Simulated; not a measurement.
Zinc-blende CuI: LDA at its full settings (plane-wave cutoff 520 eV, 10×10×10 k mesh, Fermi–Dirac smearing 0.01 eV, no spin polarisation, scalar-relativistic PAW data made under PBE) and at cheaper ones, in a cell of 2 atoms with Γ-centred meshes.

```json
[
 {"level and setting": "LDA", "lattice constant a (Å)": "5.862", "bulk modulus B0 (GPa)": "56.8"},
 {"level and setting": "LDA (2×2×2 k mesh)", "lattice constant a (Å)": "6.070", "bulk modulus B0 (GPa)": "42.4"},
 {"level and setting": "LDA (4×4×4 k mesh)", "lattice constant a (Å)": "5.874", "bulk modulus B0 (GPa)": "56.0"}
]
```

Largest shifts from the full settings: lattice constant a +3.55 % (LDA (2×2×2 k mesh)), against a difference of -3.16 % of the full result from the reference 6.053 ± 0.003 Å (measured, temperature not stated, no zero-point or thermal correction, sources range from 6.044 to 6.054; as tabulated in arXiv:2305.18931); bulk modulus -25 % (LDA (2×2×2 k mesh)), against a difference of +55 % of the full result from the reference 36.6 GPa (measured, temperature not stated, not corrected to a static lattice; as tabulated in Gopakumar et al. (2017), arXiv:1612.07068).

The program's density-functional and Hartree–Fock values are scalar-relativistic unless marked +SOC, with PAW data made under PBE.

Run with cheap settings on purpose, which may leave them unconverged: LDA (2×2×2 k mesh), LDA (4×4×4 k mesh).

The program is a first-principles code.
